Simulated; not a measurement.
# [S3]2-: trial inputs and their diagnosis

Aim: try 2 inputs for [S3]2- as typed, read how each ends, and find what has to change.

Program: an electronic-structure code, Gaussian basis. Level of theory: the settings change from run to run. These are calculated values, not measurements.

## Step 1: The molecule

The geometry comes from an earlier relaxation with PBE0-D4 in a triple-zeta def2 set; it is a stationary point.

3 atoms, charge -2, spin multiplicity 1.

Atoms are counted from 1 here; the program's logs count them from 0.

Bond lengths: S1–S2 2.086 Å, S2–S3 2.086 Å. Angles: S1–S2–S3 113.4°.

## Step 2: Try 1

File in.yaml:

```yaml
crystal:
  periodic: [false, false, false]
  atoms:
    - {symbol: S, position_ang: [0.734304, -0.158116, 1.619464]}
    - {symbol: S, position_ang: [-0.411251, 0.639294, 0.069015]}
    - {symbol: S, position_ang: [-0.323053, -0.481168, -1.688479]}
basis:
  gaussian: {orbitals: 6-31G}
total_charge: 2
hamiltonian: {xc: {name: PBE}, dispersion: d4}
scf: {omitted_lower_state_checks: [starts]}
output: {forces: true}
```

Run with:

```bash
> dft run in.yaml --threads 4 --pin off --events-out ev --progress --plain --max-ram 3916MiB
```

The program printed:

```text
Functional definition: PBE
  name "PBE"
  cite "Perdew, Burke & Ernzerhof, Phys. Rev. Lett. 77, 3865 (1996) doi:10.1103/PhysRevLett.77.3865"
  parent pbe
  parameter kappa = 0.804
  parameter beta = 0.06672455060314922
  exchange = pbe_x(kappa = kappa, mu = beta*pi^2/3)
  correlation = pbe_c(beta = beta)
these checks for a lower state are left out or cut short: starts
430 factors; integrals over basis functions are off by at most 1.3e-4 eV
mean field evaluation 1: about -32458.5754 eV, gradient 2.6e1 eV
mean field evaluation 2: about -32421.4908 eV, gradient 9.5e1 eV
mean field evaluation 4: about -32451.0532 eV, gradient 4.7e1 eV
mean field evaluation 8: about -32460.8365 eV, gradient 9.3e0 eV
mean field evaluation 16: about -32461.1865 eV, gradient 2.6e-5 eV
mean field -32461.18653871 eV, -1192.9266023151 hartree, gradient 2.5e-5 eV, S^2 0.000000; 0 other end points of the search recorded, 0 dependent functions left out
the calculation of the forces begins
reference -32461.18656575 eV, -1192.9266033086 hartree; 23, 23 occupied and 16, 16 virtual orbitals, 430 factors
Total energy: -32461.27257713 eV, -1192.9297641687 hartree
Atom 0 at     0.734304    -0.158116     1.619464 Å, force     0.192691     0.559438     1.489929 eV/Å
Atom 1 at    -0.411251     0.639294     0.069015 Å, force     0.538228    -0.836612    -0.090209 eV/Å
Atom 2 at    -0.323053    -0.481168    -1.688479 Å, force    -0.730919     0.277174    -1.399720 eV/Å
Dipole moment:     0.146281    -0.227394    -0.024548 e Å
Checks for a lower state left out: starts
```

Wall time 0.4 s (4 threads of Arm Neoverse V2, shared host).

**Diagnosis.** The run converged, but a converged run isn't a right one. The charge is far from anything that the molecule holds. It asks for charge +2; the species has -2. Its energy belongs to another ion. Fix: type the charge that the molecule really has.

## Step 3: Try 2

File in.yaml:

```yaml
crystal:
  periodic: [false, false, false]
  atoms:
    - {symbol: S, position_ang: [0.734304, -0.158116, 1.619464]}
    - {symbol: S, position_ang: [-0.411251, 0.639294, 0.069015]}
    - {symbol: S, position_ang: [-0.323053, -0.481168, -1.688479]}
basis:
  gaussian: {orbitals: cc-pVTZ-DK}
total_charge: -4
magnetization: {spin_polarized: true, initial_magnetization: 0}
hamiltonian: {xc: {name: LC-wPBE}}
scf: {omitted_lower_state_checks: [starts]}
output: {forces: true}
```

Launched as before.

The program printed, shortened:

```text
Functional definition: LC-wPBE
  name "LC-wPBE"
  cite "Vydrov & Scuseria, J. Chem. Phys. 125, 234109 (2006) doi:10.1063/1.2409292"
  cite "Heyd & Scuseria, J. Chem. Phys. 120, 7274 (2004) doi:10.1063/1.1668634"
  cite "Ernzerhof & Perdew, J. Chem. Phys. 109, 3313 (1998) doi:10.1063/1.476928"
  cite "Perdew, Burke & Ernzerhof, Phys. Rev. Lett. 77, 3865 (1996) doi:10.1103/PhysRevLett.77.3865"
  parent pbe
[...]
810 factors; their error is unknown
189 factors; integrals over basis functions are off by at most 9.4e-5 eV
[...]
a density is far from that of the atoms, so the factors are made again for it
643 factors; integrals over basis functions are off by at most 3.9e-4 eV
226 factors; integrals over basis functions are off by at most 2.5e-5 eV
mean field -32557.19501750 eV, -1196.4548488336 hartree, gradient 2.3e-5 eV, S^2 0.505443; 0 other end points of the search recorded, 0 dependent functions left out
[...]
reference -32557.19501750 eV, -1196.4548488338 hartree; 26, 26 occupied and 76, 76 virtual orbitals, 643 factors
Total energy: -32557.19501750 eV, -1196.4548488338 hartree
Relativity: scalar
Atom 0 at     0.734304    -0.158116     1.619464 Å, force     3.668339    -1.972191     5.995088 eV/Å
Atom 1 at    -0.411251     0.639294     0.069015 Å, force    -3.325723     5.169864     0.558148 eV/Å
Atom 2 at    -0.323053    -0.481168    -1.688479 Å, force    -0.342617    -3.197673    -6.553236 eV/Å
Dipole moment:    -0.225474     0.350486     0.037814 e Å
Checks for a lower state left out: starts
```

It took 6 s on 4 threads of Arm Neoverse V2, shared host.

What is wrong: The run converged, but a converged run isn't a right one. The charge is far from anything that the molecule holds. It asks for charge -4; the species has -2. Its energy belongs to another ion. To mend it, type the charge that the molecule really has.

## Step 4: How the tries ended

```
try               level      ended                                                    cause   time
  1           PBE/6-31G  converged  the charge is far from anything that the molecule holds  0.4 s
  2  LC-wPBE/cc-pVTZ-DK  converged  the charge is far from anything that the molecule holds    6 s
```

2 converged. The dangerous case is the input that converges on a wrong geometry, charge, spin, basis or grid: often only a look at the input shows it.

A small anion of this charge may not be bound in the gas phase; the finite basis can hold electrons that would leave.
